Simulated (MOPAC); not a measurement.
Input for MOPAC: AM1 on C2H6 (SMILES CC).

```
AM1 1SCF PRECISE CHARGE=0 THREADS=1
C2H6

C      0.71617614 1    -0.47087965 1     0.10971482 1
C     -0.53952050 1     0.29996342 1     0.50558208 1
H      0.53008685 1    -1.12198579 1    -0.74682486 1
H      1.07685118 1    -1.09456708 1     0.92948241 1
H      1.52698939 1     0.20851676 1    -0.15836518 1
H     -0.89378254 1     0.92890193 1    -0.31341234 1
H     -0.34803582 1     0.95023790 1     1.36105573 1
H     -1.35569895 1    -0.37614513 1     0.77153973 1
```

The log:

```
*******************************************************************************
 **                                                                           **
 **                              MOPAC v23.2.5                                **
 **                                                                           **
 *******************************************************************************
 ** MOPAC's Digital Object Identifier: https://doi.org/10.5281/zenodo.6511958 **
 **                                                                           **
 ** Please cite the open-source release paper for use of this MOPAC version:  **
 ** J. E. Moussa and J. J. P. Stewart (2026)                                  **
 ** MOPAC: An open-source semiempirical molecular orbital program             **
 ** J. Open Source Softw., 11(119), 8025, https://doi.org/10.21105/joss.08025 **
 *******************************************************************************

                              AM1 CALCULATION RESULTS

 *******************************************************************************
 *  AM1        - The AM1 Hamiltonian to be used
 *
 *
 *
 *                 CHARGE ON SYSTEM = 0
 *
 *
 *
 *  PRECISE    - TIGHTER CRITERIA TO BE USED
 *  1SCF       - DO 1 SCF AND THEN STOP
 *  THREADS=1  - MULTI-THREADING NOT USED
 *  T=         - A TIME OF 172800.0 SECONDS REQUESTED
 *  DUMP=N     - RESTART FILE WRITTEN EVERY 7200.0 SECONDS REQUESTED
 *******************************************************************************
AM1 1SCF PRECISE CHARGE=0 THREADS=1
 C2H6

   ATOM   CHEMICAL          X               Y               Z
  NUMBER   SYMBOL      (ANGSTROMS)     (ANGSTROMS)     (ANGSTROMS)

     1       C          0.71617614  *  -0.47087965  *   0.10971482  *
     2       C         -0.53952050  *   0.29996342  *   0.50558208  *
     3       H          0.53008685  *  -1.12198579  *  -0.74682486  *
     4       H          1.07685118  *  -1.09456708  *   0.92948241  *
     5       H          1.52698939  *   0.20851676  *  -0.15836518  *
     6       H         -0.89378254  *   0.92890193  *  -0.31341234  *
     7       H         -0.34803582  *   0.95023790  *   1.36105573  *
     8       H         -1.35569895  *  -0.37614513  *   0.77153973  *



          CARTESIAN COORDINATES

    NO.       ATOM           X           Y           Z

     1         C          0.7162     -0.4709      0.1097
     2         C         -0.5395      0.3000      0.5056
     3         H          0.5301     -1.1220     -0.7468
     4         H          1.0769     -1.0946      0.9295
     5         H          1.5270      0.2085     -0.1584
     6         H         -0.8938      0.9289     -0.3134
     7         H         -0.3480      0.9502      1.3611
     8         H         -1.3557     -0.3761      0.7715

  H: (AM1): M.J.S. DEWAR ET AL, J. AM. CHEM. SOC. 107 3902-3909 (1985)
  C: (AM1): M.J.S. DEWAR ET AL, J. AM. CHEM. SOC. 107 3902-3909 (1985)

           Empirical Formula: C2 H6  =     8 atoms



      MOLECULAR POINT GROUP   :   Ci


      RHF CALCULATION, NO. OF DOUBLY OCCUPIED LEVELS = 7


 -------------------------------------------------------------------------------
 AM1 1SCF PRECISE CHARGE=0 THREADS=1
 C2H6



     1SCF WAS SPECIFIED, SO BFGS WAS NOT USED
     SCF FIELD WAS ACHIEVED


                              AM1 CALCULATION
                                                       MOPAC v23.2.5 Linux




          FINAL HEAT OF FORMATION =        -15.42570 KCAL/MOL =     -64.54114 KJ/MOL


          COSMO AREA              =         75.81 SQUARE ANGSTROMS
          COSMO VOLUME            =         57.34 CUBIC ANGSTROMS

          IONIZATION POTENTIAL    =         11.916977 EV
          HOMO LUMO ENERGIES (EV) =        -11.917  4.233
          NO. OF FILLED LEVELS    =          7
          MOLECULAR WEIGHT        =         30.0694         POINT GROUP:  Ci

          MOLECULAR DIMENSIONS (Angstroms)

            Atom       Atom       Distance
            H     6    H     4     3.08587
            H     7    H     3     2.89175
            H     8    H     5     2.79390


          SCF CALCULATIONS        =          1





   ATOM   CHEMICAL          X               Y               Z
  NUMBER   SYMBOL      (ANGSTROMS)     (ANGSTROMS)     (ANGSTROMS)

     1       C          0.71617614  *  -0.47087965  *   0.10971482  *
     2       C         -0.53952050  *   0.29996342  *   0.50558208  *
     3       H          0.53008685  *  -1.12198579  *  -0.74682486  *
     4       H          1.07685118  *  -1.09456708  *   0.92948241  *
     5       H          1.52698939  *   0.20851676  *  -0.15836518  *
     6       H         -0.89378254  *   0.92890193  *  -0.31341234  *
     7       H         -0.34803582  *   0.95023790  *   1.36105573  *
     8       H         -1.35569895  *  -0.37614513  *   0.77153973  *

                             CARTESIAN COORDINATES

   1    C        0.716176140    -0.470879650     0.109714820
   2    C       -0.539520500     0.299963420     0.505582080
   3    H        0.530086850    -1.121985790    -0.746824860
   4    H        1.076851180    -1.094567080     0.929482410
   5    H        1.526989390     0.208516760    -0.158365180
   6    H       -0.893782540     0.928901930    -0.313412340
   7    H       -0.348035820     0.950237900     1.361055730
   8    H       -1.355698950    -0.376145130     0.771539730


           Empirical Formula: C2 H6  =     8 atoms



      MOLECULAR POINT GROUP   :   Ci


                  EIGENVALUES
 -33.30360 -24.11856 -14.91699 -14.88087 -13.18156 -11.94415 -11.91698   4.23282
   4.25082   4.59278   5.07633   5.10297   5.11889   5.44953


              NET ATOMIC CHARGES AND DIPOLE CONTRIBUTIONS

  ATOM NO.   TYPE          CHARGE      No. of ELECS.   s-Pop       p-Pop
    1          C          -0.207904        4.2079     1.21434     2.99356
    2          C          -0.207804        4.2078     1.21453     2.99327
    3          H           0.069754        0.9302     0.93025
    4          H           0.069164        0.9308     0.93084
    5          H           0.068797        0.9312     0.93120
    6          H           0.068923        0.9311     0.93108
    7          H           0.069534        0.9305     0.93047
    8          H           0.069537        0.9305     0.93046
 DIPOLE           X         Y         Z       TOTAL
 POINT-CHG.    -0.002    -0.001     0.001     0.002
 HYBRID         0.003     0.003    -0.001     0.004
 SUM            0.001     0.002    -0.000     0.002


          ATOMIC ORBITAL ELECTRON POPULATIONS

     Atom    s        px        py        pz
    1  C   1.21434   0.97614   1.00296   1.01446
    2  C   1.21453   0.97603   1.00254   1.01470
    3  H   0.93025
    4  H   0.93084
    5  H   0.93120
    6  H   0.93108
    7  H   0.93047
    8  H   0.93046

 **********************
 *                    *
 * JOB ENDED NORMALLY *
 *                    *
 **********************




 == MOPAC DONE ==
```

The run finished.

Cost: very roughly 0.020 core-seconds.
